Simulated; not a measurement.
Computed properties of ZrS$_{3}$

ZrS₃:
```yaml
crystal:
  lattice:
    - [5.18529, 0.00000, 0.00000]
    - [0.00000, 3.65005, 0.00000]
    - [-1.19599, 0.00000, 9.16897]
  atoms:
    - { symbol: Zr, position: [0.28475, 0.75000, 0.65082] }
    - { symbol: Zr, position: [0.71525, 0.25000, 0.34918] }
    - { symbol: S, position: [0.87435, 0.75000, 0.17761] }
    - { symbol: S, position: [0.12565, 0.25000, 0.82239] }
    - { symbol: S, position: [0.23776, 0.25000, 0.44725] }
    - { symbol: S, position: [0.76224, 0.75000, 0.55275] }
    - { symbol: S, position: [0.52418, 0.25000, 0.82174] }
    - { symbol: S, position: [0.47582, 0.75000, 0.17826] }
```

Space group P2_1/m (No. 11); conventional cell a = 5.185 Å, b = 3.650 Å, c = 9.247 Å, α = γ = 90.00°, β = 97.43°.

Method: r²SCAN (plane waves, PAW). Structure relaxed to zero pressure with the same functional. Other levels are named where they apply.

Cell and energy:

| Property | Result |
|---|---|
| Volume per atom | 21.69 Å³ |
| Density | 3.59 g/cm³ |
| Formation energy from the elements (no fitted shifts) | -1.42 eV/atom |

Electronic structure:

| Item | Value |
|---|---|
| Band gap | 1.49 eV (indirect) |
| Valence-band maximum | off the standard path, at k = (0.221, 0.000, -0.044) in fractions of the reciprocal vectors |
| Conduction-band minimum | at B (k = 0.000, 0.000, 0.500 in fractions of the reciprocal vectors) |
| Smallest direct gap on the standard path | 1.53 eV |

Measured values beside these (the calculation is for a static lattice, so differences also hold thermal and zero-point effects unless the basis says static lattice):

```tsv
quantity	measured	r²SCAN	basis and source
gap (eV)	1.91	1.49 (no spin–orbit coupling)	measured, cited; temperature not stated; phase assumed; as given in Joshua O Island, Aday J Molina-Mendoza, Mariam Barawi et al., 2D Materials (2017), arXiv:1702.01865
```

The workflow started from a Materials Project entry (that database holds measured and hypothetical structures alike); the Crystallography Open Database copy checked does not list it. Its standing as an ambient phase is unchecked. The r²SCAN relaxation kept the symmetry of its start; its stability against distortions is not shown here. The run is not spin-polarised. A crystal of weakly bound layers computed without a dispersion correction: the cell and the soft elastic constants depend strongly on that. The references are the lowest solids computed at this level, not always the standard phases. Spin–orbit coupling is left out wherever it is not named.

Potentials: the earlier of the program's two PAW sets. The files were generated under PBE; for other functionals the program regenerates the frozen cores, and for LDA and PBEsol the local potential too.
